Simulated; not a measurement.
SiC (wurtzite): measured values beside static-lattice DFT from the program (plane waves, PAW), each functional on its own relaxed cell.

Basis and source of the measured values:
- a, c: room temperature; as given in Beate Paulus, Fa-Jian Shi, Hermann Stoll, Journal of Physics Condensed Matter (1997), arXiv:cond-mat/9701136
- gap: temperature not stated; as given in Daiki Deguchi, Kazunori Sato, Hiori Kino et al., Japanese Journal of Applied Physics (2016), arXiv:1512.06930

| quantity | measured | HSE06 | LDA | PBE | r²SCAN |
|---|---|---|---|---|---|
| a (Å) | 3.076 | 3.071 | 3.056 | 3.092 | 3.076 |
| c (Å) | 5.048 | 5.036 | 5.016 | 5.074 | 5.049 |
| gap (eV) | 3.33 | 3.17 | 2.13 | 2.31 | 2.65 |

Where the basis is not the static lattice, differences also hold thermal and zero-point effects, which the calculations leave out.

All cells were relaxed under the symmetry of their starts (and spin orders); stability against distortions was not tested throughout.

Potentials: the earlier of the program's two PAW sets. The files were generated under PBE; for other functionals the program regenerates the frozen cores, and for LDA and PBEsol the local potential too.

The program is a plane-wave DFT code.
